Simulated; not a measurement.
# HgF2: a spread of methods and bases

How do the results and run time of HgF2 respond when the settings are drawn wide?

Computed with an electronic-structure code, Gaussian basis. Level: the settings change from run to run.

### 1 The relaxed structure

The geometry comes from an earlier relaxation with PBE0-D4 in a triple-zeta def2 set; it is a stationary point. Hg takes a core potential in def2 sets; no spin-orbit term is included.

3 atoms, charge 0, spin multiplicity 1.

Atoms are counted from 1 here; the program's logs count them from 0.

Bond lengths: Hg1–F2 1.917 Å, Hg1–F3 1.917 Å. Angles: F2–Hg1–F3 180.0°.

### 2 wB97/def2-mTZVPP

Set apart from the defaults: charge +1, multiplicity 2, the search for lower states set to off.

File in.yaml:

```yaml
crystal:
  periodic: [false, false, false]
  atoms:
    - {symbol: Hg, position_ang: [0.000027, 0.000019, 0.000000]}
    - {symbol: F, position_ang: [-0.018434, -0.022884, 1.917211]}
    - {symbol: F, position_ang: [0.018407, 0.022875, -1.917211]}
basis:
  gaussian: {orbitals: def2-mTZVPP}
total_charge: 1
magnetization: {spin_polarized: true, initial_magnetization: 1}
hamiltonian: {xc: {name: wB97}}
scf: {lower_state_search: off}
```

Started as:

```
$ dft run in.yaml --threads 4 --pin off --events-out ev --progress --plain --max-ram 3916MiB
```

Log, cut to the lines that bear on the results:

```text
Functional definition: wB97
  name "wB97"
  cite "Chai & Head-Gordon, J. Chem. Phys. 128, 084106 (2008) doi:10.1063/1.2834918"
  cite "Becke, J. Chem. Phys. 107, 8554 (1997) doi:10.1063/1.475007"
[...]
  # The coefficients of nought are those of the uniform gas.
[...]
      + integral(e_c_pw_opposite_spin*poly(b97_u_opposite, 1, cos1, cos2, cos3, cos4))
[...]
666 factors; their error is unknown
237 factors; integrals over basis functions are off by at most 3.9e-5 eV
[...]
mean field -9598.96998191 eV, -352.7556404197 hartree, gradient 2.2e-6 eV, S^2 0.760952; 0 other end points of the search recorded, 0 dependent functions left out
reference -9598.96997346 eV, -352.7556401092 hartree; 19, 18 occupied and 65, 66 virtual orbitals, 666 factors
Total energy: -9598.96997346 eV, -352.7556401092 hartree
Checks for a lower state left out: stability, starts, cluster_reference, orbital_swaps, neighbouring_geometries, increment
```

It took 1.8 s on 4 threads of Intel Xeon Platinum 8488C, shared host.

⟨S²⟩ 0.761.

### 3 r2SCAN/def2-TZVP

File in.yaml:

```yaml
crystal:
  periodic: [false, false, false]
  atoms:
    - {symbol: Hg, position_ang: [0.000027, 0.000019, 0.000000]}
    - {symbol: F, position_ang: [-0.018434, -0.022884, 1.917211]}
    - {symbol: F, position_ang: [0.018407, 0.022875, -1.917211]}
basis:
  gaussian: {orbitals: def2-TZVP}
hamiltonian: {xc: {name: r2SCAN}}
```

Same command.

Log:

```text
Functional definition: r2SCAN
  name "r2SCAN"
  cite "Furness, Kaplan, Ning, Perdew & Sun, J. Phys. Chem. Lett. 11, 8208 (2020) doi:10.1021/acs.jpclett.0c02405"
  cite "Furness, Kaplan, Ning, Perdew & Sun, J. Phys. Chem. Lett. 11, 9248 (2020) doi:10.1021/acs.jpclett.0c03077"
  parent r2scan
  parameter k0 = 0.174
  parameter k1 = 0.065
  parameter a1 = 4.9479
  exchange = r2scan_x(k0 = k0, k1 = k1, a1 = a1)
  correlation = r2scan_c
702 factors; their error is unknown
mean field evaluation 1: about -9606.1540 eV, gradient 6.2e1 eV
mean field evaluation 2: about -9562.2495 eV, gradient 1.7e2 eV
mean field evaluation 4: about -9612.2317 eV, gradient 5.4e0 eV
mean field evaluation 8: about -9612.2642 eV, gradient 1.8e-2 eV
mean field evaluation 16: about -9612.2642 eV, gradient 1.8e-5 eV
mean field -9612.26416704 eV, -353.2441927119 hartree, gradient 1.8e-5 eV, S^2 0.000000; 0 other end points of the search recorded, 0 dependent functions left out
reference -9612.26418407 eV, -353.2441933379 hartree; 19, 19 occupied and 86, 86 virtual orbitals, 702 factors
Total energy: -9612.26418407 eV, -353.2441933379 hartree
```

Run time: 0.7 s. Hardware: 4 threads of Intel Xeon Platinum 8488C, shared host.

### 4 r2SCAN50/def2-SVP

Set apart from the defaults: multiplicity 3, atoms shaken by 0.08 Å, D4 dispersion, relativity set to none, the search for lower states set to full.

File in.yaml:

```yaml
crystal:
  periodic: [false, false, false]
  atoms:
    - {symbol: Hg, position_ang: [0.084036, -0.000919, -0.036123]}
    - {symbol: F, position_ang: [-0.011241, -0.087056, 1.940273]}
    - {symbol: F, position_ang: [0.079563, -0.021416, -1.866359]}
basis:
  gaussian: {orbitals: def2-SVP}
magnetization: {spin_polarized: true, initial_magnetization: 2}
hamiltonian: {xc: {name: r2SCAN50}, dispersion: d4, pseudopotentials: {relativity: none}}
scf: {lower_state_search: full}
```

Launched as before.

Log, cut to the lines that bear on the results:

```text
Functional definition: r2SCAN50
  name "r2SCAN50"
  cite "Bursch, Neugebauer, Ehlert & Grimme, J. Chem. Phys. 156, 134105 (2022) doi:10.1063/5.0086040"
  cite "Furness, Kaplan, Ning, Perdew & Sun, J. Phys. Chem. Lett. 11, 8208 (2020) doi:10.1021/acs.jpclett.0c02405"
  cite "Furness, Kaplan, Ning, Perdew & Sun, J. Phys. Chem. Lett. 11, 9248 (2020) doi:10.1021/acs.jpclett.0c03077"
  parent r2scan
[...]
578 factors; integrals over basis functions are off by at most 8.0e-4 eV
[...]
mean field -9594.32243886 eV, -352.5848463626 hartree, gradient 6.1e-6 eV, S^2 2.010930; 10 other end points of the search recorded, 0 dependent functions left out
reference -9594.32244737 eV, -352.5848466757 hartree; 20, 18 occupied and 40, 42 virtual orbitals, 578 factors
Total energy: -9594.33287728 eV, -352.5852299677 hartree
```

It took 13 s on 4 threads of Intel Xeon Platinum 8488C, shared host.

⟨S²⟩ 2.011.

### 5 All runs side by side

| level | charge | multiplicity | geometry | functions | energy (eV) | time |
| --- | --- | --- | --- | --- | --- | --- |
| wB97/def2-mTZVPP | 1 | 2 | relaxed | 84 | -9598.970 | 1.8 s |
| r2SCAN/def2-TZVP | 0 | 1 | relaxed | 105 | -9612.264 | 0.7 s |
| r2SCAN50/def2-SVP | 0 | 3 | shaken | 60 | -9594.333 | 13 s |

### 6 Summary of results

```
quantity                    value
    runs                        3
quickest  r2SCAN/def2-TZVP, 0.7 s
 slowest  r2SCAN50/def2-SVP, 13 s
```

What this shows: The runs differ in state or geometry as well as level, so their energies can't be set against each other. Run time spans a factor of 18, from r2SCAN/def2-TZVP to r2SCAN50/def2-SVP. The jobs differ in tasks and options as well as level.
